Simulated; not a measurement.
# PF₂ (quartet): PBE, BLYP, r2SCAN, B97M-V, PBE0, B3LYP over vertical spin and charge gaps, def2-QZVPP

How well do these functionals follow the top wave-function level for PF₂ (quartet) over vertical spin and charge gaps?

The runs use an electronic-structure code, Gaussian basis; def2-QZVPP, all electrons in the functionals.

Plan: PBE, BLYP, r2SCAN, B97M-V, PBE0, B3LYP, at charge 0, quartet; charge 0, doublet; charge 0, sextet; charge 1, triplet; charge 1, quintet.

## 1. What is computed

The geometry is a PBE0/def2-TZVP stationary point (not a proven minimum).

3 atoms, charge 0, spin multiplicity 4.

Atoms are counted from 1 here; the program's logs count them from 0.

Bond lengths: F1–P2 1.636 Å, P2–F3 1.636 Å. Angles: F1–P2–F3 180.0°.

No dispersion term is added; B97M-V holds VV10 nonlocal correlation. B3LYP takes the VWN-RPA correlation.

The geometry shown and the zero of energy belong to the point charge 0, quartet. The yardstick, UCCSD(T), and other wave-function levels (R restricted, U unrestricted, valence and pair active spaces) come from earlier runs.

## 2. PBE, charge 0, quartet

Contents of in.yaml:

```yaml
crystal:
  periodic: [false, false, false]
  atoms:
    - {symbol: F, position_ang: [0.000000, 0.000000, 1.635900]}
    - {symbol: P, position_ang: [0.000000, 0.000000, 0.000000]}
    - {symbol: F, position_ang: [0.000000, 0.000000, -1.635900]}
basis:
  gaussian: {orbitals: "def2-QZVPP.json"}
magnetization: {spin_polarized: true, initial_magnetization: 3}
hamiltonian: {xc: {name: PBE}}
output: {orbitals: {seedname: orbitals}}
```

Started as:

```
$ dft run in.yaml --threads 1 --pin off --events-out ev --progress --plain --max-ram 2393MiB
```

Log:

```text
Functional definition: PBE
  name "PBE"
  cite "Perdew, Burke & Ernzerhof, Phys. Rev. Lett. 77, 3865 (1996) doi:10.1103/PhysRevLett.77.3865"
  parent pbe
  parameter kappa = 0.804
  parameter beta = 0.06672455060314922
  exchange = pbe_x(kappa = kappa, mu = beta*pi^2/3)
  correlation = pbe_c(beta = beta)
716 factors; their error is unknown
mean field evaluation 1: about -14712.2524 eV, gradient 2.3e1 eV
mean field evaluation 2: about -14706.4994 eV, gradient 5.0e1 eV
mean field evaluation 4: about -14713.6193 eV, gradient 1.0e0 eV
mean field evaluation 8: about -14713.6195 eV, gradient 7.7e-3 eV
mean field -14713.61953770 eV, -540.7155447611 hartree, gradient 2.5e-5 eV, S^2 3.752885; 0 other end points of the search recorded, 0 dependent functions left out
reference -14713.61957115 eV, -540.7155459901 hartree; 18, 15 occupied and 166, 169 virtual orbitals, 716 factors
Total energy: -14713.61957115 eV, -540.7155459901 hartree
```

Run time: 3.2 s. Hardware: 1 thread of Arm Neoverse V2, shared host.

From the report: ⟨S²⟩ of the determinant 3.753 (pure quartet: 3.75).

## 3. PBE, charge 0, doublet

in.yaml: that of step 2 with these lines changed.

```diff
@@ -8,3 +8,3 @@
   gaussian: {orbitals: "def2-QZVPP.json"}
-magnetization: {spin_polarized: true, initial_magnetization: 3}
+magnetization: {spin_polarized: true, initial_magnetization: 1}
 hamiltonian: {xc: {name: PBE}}
```

Launched as before.

Log, cut to the lines that bear on the results:

```text
Functional definition: PBE
  name "PBE"
  cite "Perdew, Burke & Ernzerhof, Phys. Rev. Lett. 77, 3865 (1996) doi:10.1103/PhysRevLett.77.3865"
  parent pbe
[...]
716 factors; their error is unknown
[...]
mean field -14715.34190822 eV, -540.7788407101 hartree, gradient 6.8e-6 eV, S^2 0.754547; 2 other end points of the search recorded, 0 dependent functions left out
reference -14715.34193650 eV, -540.7788417493 hartree; 17, 16 occupied and 167, 168 virtual orbitals, 716 factors
Total energy: -14715.34193650 eV, -540.7788417493 hartree
```

Wall time 6.5 s (1 thread of Arm Neoverse V2, shared host); peak memory 0.29 GiB.

From the report: ⟨S²⟩ of the determinant 0.755 (pure doublet: 0.75).

From charge 0, quartet: -166.2 kJ/mol.

## 4. PBE, charge 0, sextet

in.yaml: that of step 3 with these lines changed.

```diff
@@ -8,3 +8,3 @@
   gaussian: {orbitals: "def2-QZVPP.json"}
-magnetization: {spin_polarized: true, initial_magnetization: 1}
+magnetization: {spin_polarized: true, initial_magnetization: 5}
 hamiltonian: {xc: {name: PBE}}
```

The command is unchanged.

Log, cut to the lines that bear on the results:

```text
Functional definition: PBE
  name "PBE"
  cite "Perdew, Burke & Ernzerhof, Phys. Rev. Lett. 77, 3865 (1996) doi:10.1103/PhysRevLett.77.3865"
  parent pbe
[...]
716 factors; their error is unknown
[...]
mean field -14701.43766206 eV, -540.2678690882 hartree, gradient 4.8e-7 eV, S^2 8.753226; 6 other end points of the search recorded, 0 dependent functions left out
reference -14701.43769846 eV, -540.2678704260 hartree; 19, 14 occupied and 165, 170 virtual orbitals, 716 factors
Total energy: -14701.43769846 eV, -540.2678704260 hartree
```

Run time: 14 s. Hardware: 1 thread of Arm Neoverse V2, shared host; peak memory 0.32 GiB.

From the report: ⟨S²⟩ of the determinant 8.753 (pure sextet: 8.75).

From charge 0, quartet: +1175.4 kJ/mol.

## 5. PBE, charge 1, triplet

in.yaml: that of step 4 with these lines changed.

```diff
@@ -8,3 +8,4 @@
   gaussian: {orbitals: "def2-QZVPP.json"}
-magnetization: {spin_polarized: true, initial_magnetization: 5}
+total_charge: 1
+magnetization: {spin_polarized: true, initial_magnetization: 2}
 hamiltonian: {xc: {name: PBE}}
```

The command is unchanged.

Log, cut to the lines that bear on the results:

```text
Functional definition: PBE
  name "PBE"
  cite "Perdew, Burke & Ernzerhof, Phys. Rev. Lett. 77, 3865 (1996) doi:10.1103/PhysRevLett.77.3865"
  parent pbe
[...]
716 factors; their error is unknown
[...]
mean field -14703.93930577 eV, -540.3598027991 hartree, gradient 1.4e-5 eV, S^2 2.007105; 1 other end points of the search recorded, 0 dependent functions left out
reference -14703.93933781 eV, -540.3598039765 hartree; 17, 15 occupied and 167, 169 virtual orbitals, 716 factors
Total energy: -14703.93933781 eV, -540.3598039765 hartree
```

It took 5.5 s on 1 thread of Arm Neoverse V2, shared host; peak memory 0.27 GiB.

From the report: ⟨S²⟩ of the determinant 2.007 (pure triplet: 2.00).

From charge 0, quartet: +934.0 kJ/mol.

## 6. PBE, charge 1, quintet

in.yaml: that of step 5 with these lines changed.

```diff
@@ -9,3 +9,3 @@
 total_charge: 1
-magnetization: {spin_polarized: true, initial_magnetization: 2}
+magnetization: {spin_polarized: true, initial_magnetization: 4}
 hamiltonian: {xc: {name: PBE}}
```

Same command.

Log, cut to the lines that bear on the results:

```text
Functional definition: PBE
  name "PBE"
  cite "Perdew, Burke & Ernzerhof, Phys. Rev. Lett. 77, 3865 (1996) doi:10.1103/PhysRevLett.77.3865"
  parent pbe
[...]
716 factors; their error is unknown
[...]
mean field -14698.48846964 eV, -540.1594882660 hartree, gradient 1.9e-6 eV, S^2 6.003587; 6 other end points of the search recorded, 0 dependent functions left out
reference -14698.48850440 eV, -540.1594895434 hartree; 18, 14 occupied and 166, 170 virtual orbitals, 716 factors
Total energy: -14698.48850440 eV, -540.1594895434 hartree
```

It took 13 s on 1 thread of Arm Neoverse V2, shared host; peak memory 0.31 GiB.

From the report: ⟨S²⟩ of the determinant 6.004 (pure quintet: 6.00).

From charge 0, quartet: +1459.9 kJ/mol.

## 7. BLYP, charge 0, quartet

Contents of in.yaml:

```yaml
crystal:
  periodic: [false, false, false]
  atoms:
    - {symbol: F, position_ang: [0.000000, 0.000000, 1.635900]}
    - {symbol: P, position_ang: [0.000000, 0.000000, 0.000000]}
    - {symbol: F, position_ang: [0.000000, 0.000000, -1.635900]}
basis:
  gaussian: {orbitals: "def2-QZVPP.json"}
magnetization: {spin_polarized: true, initial_magnetization: 3}
hamiltonian: {xc: {name: BLYP}}
```

Launched as before.

Log, cut to the lines that bear on the results:

```text
Functional definition: BLYP
  name "BLYP"
  cite "Becke, Phys. Rev. A 38, 3098 (1988) doi:10.1103/PhysRevA.38.3098"
  cite "Lee, Yang & Parr, Phys. Rev. B 37, 785 (1988) doi:10.1103/PhysRevB.37.785"
[...]
716 factors; their error is unknown
[...]
mean field -14722.66071676 eV, -541.0478019632 hartree, gradient 2.8e-5 eV, S^2 3.753079; 0 other end points of the search recorded, 0 dependent functions left out
reference -14722.66096063 eV, -541.0478109250 hartree; 18, 15 occupied and 166, 169 virtual orbitals, 716 factors
Total energy: -14722.66096063 eV, -541.0478109250 hartree
```

Wall time 3.2 s (1 thread of Arm Neoverse V2, shared host).

From the report: ⟨S²⟩ of the determinant 3.753 (pure quartet: 3.75).

## 8. BLYP, charge 0, doublet

in.yaml: that of step 7 with these lines changed.

```diff
@@ -8,3 +8,3 @@
   gaussian: {orbitals: "def2-QZVPP.json"}
-magnetization: {spin_polarized: true, initial_magnetization: 3}
+magnetization: {spin_polarized: true, initial_magnetization: 1}
 hamiltonian: {xc: {name: BLYP}}
```

The command is unchanged.

Log, cut to the lines that bear on the results:

```text
Functional definition: BLYP
  name "BLYP"
  cite "Becke, Phys. Rev. A 38, 3098 (1988) doi:10.1103/PhysRevA.38.3098"
  cite "Lee, Yang & Parr, Phys. Rev. B 37, 785 (1988) doi:10.1103/PhysRevB.37.785"
[...]
716 factors; their error is unknown
[...]
mean field -14724.61653729 eV, -541.1196770417 hartree, gradient 2.5e-5 eV, S^2 0.753764; 2 other end points of the search recorded, 0 dependent functions left out
reference -14724.61676913 eV, -541.1196855620 hartree; 17, 16 occupied and 167, 168 virtual orbitals, 716 factors
Total energy: -14724.61676913 eV, -541.1196855620 hartree
```

Run time: 5.5 s. Hardware: 1 thread of Arm Neoverse V2, shared host; peak memory 0.27 GiB.

From the report: ⟨S²⟩ of the determinant 0.754 (pure doublet: 0.75).

From charge 0, quartet: -188.7 kJ/mol.

## 9. BLYP, charge 0, sextet

in.yaml: that of step 8 with these lines changed.

```diff
@@ -8,3 +8,3 @@
   gaussian: {orbitals: "def2-QZVPP.json"}
-magnetization: {spin_polarized: true, initial_magnetization: 1}
+magnetization: {spin_polarized: true, initial_magnetization: 5}
 hamiltonian: {xc: {name: BLYP}}
```

The command is unchanged.

Log, cut to the lines that bear on the results:

```text
Functional definition: BLYP
  name "BLYP"
  cite "Becke, Phys. Rev. A 38, 3098 (1988) doi:10.1103/PhysRevA.38.3098"
  cite "Lee, Yang & Parr, Phys. Rev. B 37, 785 (1988) doi:10.1103/PhysRevB.37.785"
[...]
716 factors; their error is unknown
[...]
mean field -14710.38794613 eV, -540.5967859612 hartree, gradient 4.7e-7 eV, S^2 8.753789; 6 other end points of the search recorded, 0 dependent functions left out
reference -14710.38821404 eV, -540.5967958068 hartree; 19, 14 occupied and 165, 170 virtual orbitals, 716 factors
Total energy: -14710.38821404 eV, -540.5967958068 hartree
```

It took 12 s on 1 thread of Arm Neoverse V2, shared host; peak memory 0.32 GiB.

From the report: ⟨S²⟩ of the determinant 8.754 (pure sextet: 8.75).

From charge 0, quartet: +1184.1 kJ/mol.

## 10. BLYP, charge 1, triplet

in.yaml: that of step 9 with these lines changed.

```diff
@@ -8,3 +8,4 @@
   gaussian: {orbitals: "def2-QZVPP.json"}
-magnetization: {spin_polarized: true, initial_magnetization: 5}
+total_charge: 1
+magnetization: {spin_polarized: true, initial_magnetization: 2}
 hamiltonian: {xc: {name: BLYP}}
```

Same command.

Log, cut to the lines that bear on the results:

```text
Functional definition: BLYP
  name "BLYP"
  cite "Becke, Phys. Rev. A 38, 3098 (1988) doi:10.1103/PhysRevA.38.3098"
  cite "Lee, Yang & Parr, Phys. Rev. B 37, 785 (1988) doi:10.1103/PhysRevB.37.785"
[...]
716 factors; their error is unknown
[...]
mean field -14713.22303185 eV, -540.7009734396 hartree, gradient 4.5e-5 eV, S^2 2.005078; 1 other end points of the search recorded, 0 dependent functions left out
reference -14713.22328129 eV, -540.7009826064 hartree; 17, 15 occupied and 167, 169 virtual orbitals, 716 factors
Total energy: -14713.22328129 eV, -540.7009826064 hartree
```

Run time: 5.5 s. Hardware: 1 thread of Arm Neoverse V2, shared host; peak memory 0.27 GiB.

From the report: ⟨S²⟩ of the determinant 2.005 (pure triplet: 2.00).

From charge 0, quartet: +910.6 kJ/mol.

## 11. BLYP, charge 1, quintet

in.yaml: that of step 10 with these lines changed.

```diff
@@ -9,3 +9,3 @@
 total_charge: 1
-magnetization: {spin_polarized: true, initial_magnetization: 2}
+magnetization: {spin_polarized: true, initial_magnetization: 4}
 hamiltonian: {xc: {name: BLYP}}
```

The command is unchanged.

Log, cut to the lines that bear on the results:

```text
Functional definition: BLYP
  name "BLYP"
  cite "Becke, Phys. Rev. A 38, 3098 (1988) doi:10.1103/PhysRevA.38.3098"
  cite "Lee, Yang & Parr, Phys. Rev. B 37, 785 (1988) doi:10.1103/PhysRevB.37.785"
[...]
716 factors; their error is unknown
[...]
mean field -14707.59638969 eV, -540.4941981543 hartree, gradient 2.8e-6 eV, S^2 6.004068; 6 other end points of the search recorded, 0 dependent functions left out
reference -14707.59663971 eV, -540.4942073423 hartree; 18, 14 occupied and 166, 170 virtual orbitals, 716 factors
Total energy: -14707.59663971 eV, -540.4942073423 hartree
```

Wall time 12 s (1 thread of Arm Neoverse V2, shared host); peak memory 0.31 GiB.

From the report: ⟨S²⟩ of the determinant 6.004 (pure quintet: 6.00).

From charge 0, quartet: +1453.5 kJ/mol.

## 12. r2SCAN, charge 0, quartet

in.yaml: that of step 11 with these lines changed.

```diff
@@ -8,4 +8,3 @@
   gaussian: {orbitals: "def2-QZVPP.json"}
-total_charge: 1
-magnetization: {spin_polarized: true, initial_magnetization: 4}
-hamiltonian: {xc: {name: BLYP}}
+magnetization: {spin_polarized: true, initial_magnetization: 3}
+hamiltonian: {xc: {name: r2SCAN}}
```

The command is unchanged.

Log, cut to the lines that bear on the results:

```text
Functional definition: r2SCAN
  name "r2SCAN"
  cite "Furness, Kaplan, Ning, Perdew & Sun, J. Phys. Chem. Lett. 11, 8208 (2020) doi:10.1021/acs.jpclett.0c02405"
  cite "Furness, Kaplan, Ning, Perdew & Sun, J. Phys. Chem. Lett. 11, 9248 (2020) doi:10.1021/acs.jpclett.0c03077"
  parent r2scan
[...]
716 factors; their error is unknown
[...]
mean field -14720.18146812 eV, -540.9566912559 hartree, gradient 1.4e-5 eV, S^2 3.757188; 0 other end points of the search recorded, 0 dependent functions left out
reference -14720.18147970 eV, -540.9566916815 hartree; 18, 15 occupied and 166, 169 virtual orbitals, 716 factors
Total energy: -14720.18147970 eV, -540.9566916815 hartree
```

Run time: 8 s. Hardware: 1 thread of Arm Neoverse V2, shared host.

From the report: ⟨S²⟩ of the determinant 3.757 (pure quartet: 3.75).

## 13. r2SCAN, charge 0, doublet

in.yaml: that of step 12 with these lines changed.

```diff
@@ -8,3 +8,3 @@
   gaussian: {orbitals: "def2-QZVPP.json"}
-magnetization: {spin_polarized: true, initial_magnetization: 3}
+magnetization: {spin_polarized: true, initial_magnetization: 1}
 hamiltonian: {xc: {name: r2SCAN}}
```

Same command.

Log, cut to the lines that bear on the results:

```text
Functional definition: r2SCAN
  name "r2SCAN"
  cite "Furness, Kaplan, Ning, Perdew & Sun, J. Phys. Chem. Lett. 11, 8208 (2020) doi:10.1021/acs.jpclett.0c02405"
  cite "Furness, Kaplan, Ning, Perdew & Sun, J. Phys. Chem. Lett. 11, 9248 (2020) doi:10.1021/acs.jpclett.0c03077"
  parent r2scan
[...]
716 factors; their error is unknown
[...]
mean field -14721.35449136 eV, -540.9997990651 hartree, gradient 2.0e-5 eV, S^2 0.760164; 2 other end points of the search recorded, 0 dependent functions left out
reference -14721.35450151 eV, -540.9997994381 hartree; 17, 16 occupied and 167, 168 virtual orbitals, 716 factors
Total energy: -14721.35450151 eV, -540.9997994381 hartree
```

Run time: 22 s. Hardware: 1 thread of Arm Neoverse V2, shared host; peak memory 0.35 GiB.

From the report: ⟨S²⟩ of the determinant 0.760 (pure doublet: 0.75).

From charge 0, quartet: -113.2 kJ/mol.

## 14. r2SCAN, charge 0, sextet

in.yaml: that of step 13 with these lines changed.

```diff
@@ -8,3 +8,3 @@
   gaussian: {orbitals: "def2-QZVPP.json"}
-magnetization: {spin_polarized: true, initial_magnetization: 1}
+magnetization: {spin_polarized: true, initial_magnetization: 5}
 hamiltonian: {xc: {name: r2SCAN}}
```

Same command.

Log, cut to the lines that bear on the results:

```text
Functional definition: r2SCAN
  name "r2SCAN"
  cite "Furness, Kaplan, Ning, Perdew & Sun, J. Phys. Chem. Lett. 11, 8208 (2020) doi:10.1021/acs.jpclett.0c02405"
  cite "Furness, Kaplan, Ning, Perdew & Sun, J. Phys. Chem. Lett. 11, 9248 (2020) doi:10.1021/acs.jpclett.0c03077"
  parent r2scan
[...]
716 factors; their error is unknown
[...]
mean field -14707.57015620 eV, -540.4932340911 hartree, gradient 6.8e-6 eV, S^2 8.757429; 9 other end points of the search recorded, 0 dependent functions left out
reference -14707.57016839 eV, -540.4932345394 hartree; 19, 14 occupied and 165, 170 virtual orbitals, 716 factors
Total energy: -14707.57016839 eV, -540.4932345394 hartree
```

Wall time 45 s (1 thread of Arm Neoverse V2, shared host); peak memory 0.41 GiB.

From the report: ⟨S²⟩ of the determinant 8.757 (pure sextet: 8.75).

From charge 0, quartet: +1216.8 kJ/mol.

## 15. r2SCAN, charge 1, triplet

in.yaml: that of step 14 with these lines changed.

```diff
@@ -8,3 +8,4 @@
   gaussian: {orbitals: "def2-QZVPP.json"}
-magnetization: {spin_polarized: true, initial_magnetization: 5}
+total_charge: 1
+magnetization: {spin_polarized: true, initial_magnetization: 2}
 hamiltonian: {xc: {name: r2SCAN}}
```

The command is unchanged.

Log, cut to the lines that bear on the results:

```text
Functional definition: r2SCAN
  name "r2SCAN"
  cite "Furness, Kaplan, Ning, Perdew & Sun, J. Phys. Chem. Lett. 11, 8208 (2020) doi:10.1021/acs.jpclett.0c02405"
  cite "Furness, Kaplan, Ning, Perdew & Sun, J. Phys. Chem. Lett. 11, 9248 (2020) doi:10.1021/acs.jpclett.0c03077"
  parent r2scan
[...]
716 factors; their error is unknown
[...]
mean field -14710.11993793 eV, -540.5869368414 hartree, gradient 4.9e-5 eV, S^2 2.013009; 1 other end points of the search recorded, 0 dependent functions left out
reference -14710.11994801 eV, -540.5869372120 hartree; 17, 15 occupied and 167, 169 virtual orbitals, 716 factors
Total energy: -14710.11994801 eV, -540.5869372120 hartree
```

It took 11 s on 1 thread of Arm Neoverse V2, shared host; peak memory 0.3 GiB.

From the report: ⟨S²⟩ of the determinant 2.013 (pure triplet: 2.00).

From charge 0, quartet: +970.8 kJ/mol.

## 16. r2SCAN, charge 1, quintet

in.yaml: that of step 15 with these lines changed.

```diff
@@ -9,3 +9,3 @@
 total_charge: 1
-magnetization: {spin_polarized: true, initial_magnetization: 2}
+magnetization: {spin_polarized: true, initial_magnetization: 4}
 hamiltonian: {xc: {name: r2SCAN}}
```

The command is unchanged.

Log, cut to the lines that bear on the results:

```text
Functional definition: r2SCAN
  name "r2SCAN"
  cite "Furness, Kaplan, Ning, Perdew & Sun, J. Phys. Chem. Lett. 11, 8208 (2020) doi:10.1021/acs.jpclett.0c02405"
  cite "Furness, Kaplan, Ning, Perdew & Sun, J. Phys. Chem. Lett. 11, 9248 (2020) doi:10.1021/acs.jpclett.0c03077"
  parent r2scan
[...]
716 factors; their error is unknown
[...]
mean field -14704.89703291 eV, -540.3949986223 hartree, gradient 1.0e-6 eV, S^2 6.008473; 6 other end points of the search recorded, 0 dependent functions left out
reference -14704.89704463 eV, -540.3949990531 hartree; 18, 14 occupied and 166, 170 virtual orbitals, 716 factors
Total energy: -14704.89704463 eV, -540.3949990531 hartree
```

It took 36 s on 1 thread of Arm Neoverse V2, shared host; peak memory 0.39 GiB.

From the report: ⟨S²⟩ of the determinant 6.008 (pure quintet: 6.00).

From charge 0, quartet: +1474.7 kJ/mol.

## 17. B97M-V, charge 0, quartet

in.yaml: that of step 16 with these lines changed.

```diff
@@ -8,4 +8,3 @@
   gaussian: {orbitals: "def2-QZVPP.json"}
-total_charge: 1
-magnetization: {spin_polarized: true, initial_magnetization: 4}
-hamiltonian: {xc: {name: r2SCAN}}
+magnetization: {spin_polarized: true, initial_magnetization: 3}
+hamiltonian: {xc: {name: B97M-V}}
```

The command is unchanged.

Log, cut to the lines that bear on the results:

```text
Functional definition: B97M-V
  name "B97M-V"
  cite "Mardirossian & Head-Gordon, J. Chem. Phys. 142, 074111 (2015) doi:10.1063/1.4907719"
  cite "Becke, J. Chem. Phys. 107, 8554 (1997) doi:10.1063/1.475007"
  cite "Vydrov & Van Voorhis, J. Chem. Phys. 133, 244103 (2010) doi:10.1063/1.3521275"
  # Of w^i u^j: cxij and so on, Table III.
[...]
  gx(w, u) = cx00 + cx01*u + cx02*u^2 + (cx10 + cx11*u)*w
[...]
  gos(w, u) = cos00 + cos01*u + cos03*u^3 + cos10*w + cos32*w^3*u^2
[...]
      + integral(e_c_pw_mod_opposite_spin*gos(b97_w_opposite, b97_u_opposite)) + vv10(b, c)
716 factors; their error is unknown
[...]
mean field -14718.05093973 eV, -540.8783957818 hartree, gradient 7.9e-5 eV, S^2 3.754674; 0 other end points of the search recorded, 0 dependent functions left out
reference -14718.05098884 eV, -540.8783975866 hartree; 18, 15 occupied and 166, 169 virtual orbitals, 716 factors
Total energy: -14718.05098884 eV, -540.8783975866 hartree
```

It took 13 s on 1 thread of Arm Neoverse V2, shared host; peak memory 0.26 GiB.

From the report: ⟨S²⟩ of the determinant 3.755 (pure quartet: 3.75).

## 18. B97M-V, charge 0, doublet

in.yaml: that of step 17 with these lines changed.

```diff
@@ -8,3 +8,3 @@
   gaussian: {orbitals: "def2-QZVPP.json"}
-magnetization: {spin_polarized: true, initial_magnetization: 3}
+magnetization: {spin_polarized: true, initial_magnetization: 1}
 hamiltonian: {xc: {name: B97M-V}}
```

The command is unchanged.

Log, cut to the lines that bear on the results:

```text
Functional definition: B97M-V
  name "B97M-V"
  cite "Mardirossian & Head-Gordon, J. Chem. Phys. 142, 074111 (2015) doi:10.1063/1.4907719"
  cite "Becke, J. Chem. Phys. 107, 8554 (1997) doi:10.1063/1.475007"
  cite "Vydrov & Van Voorhis, J. Chem. Phys. 133, 244103 (2010) doi:10.1063/1.3521275"
  # Of w^i u^j: cxij and so on, Table III.
[...]
  gx(w, u) = cx00 + cx01*u + cx02*u^2 + (cx10 + cx11*u)*w
[...]
  gos(w, u) = cos00 + cos01*u + cos03*u^3 + cos10*w + cos32*w^3*u^2
[...]
      + integral(e_c_pw_mod_opposite_spin*gos(b97_w_opposite, b97_u_opposite)) + vv10(b, c)
716 factors; their error is unknown
[...]
mean field -14719.57903655 eV, -540.9345523041 hartree, gradient 1.1e-5 eV, S^2 0.754632; 2 other end points of the search recorded, 0 dependent functions left out
reference -14719.57908100 eV, -540.9345539376 hartree; 17, 16 occupied and 167, 168 virtual orbitals, 716 factors
Total energy: -14719.57908100 eV, -540.9345539376 hartree
```

Wall time 20 s (1 thread of Arm Neoverse V2, shared host); peak memory 0.35 GiB.

From the report: ⟨S²⟩ of the determinant 0.755 (pure doublet: 0.75).

From charge 0, quartet: -147.4 kJ/mol.

[end of part 1 of 2]
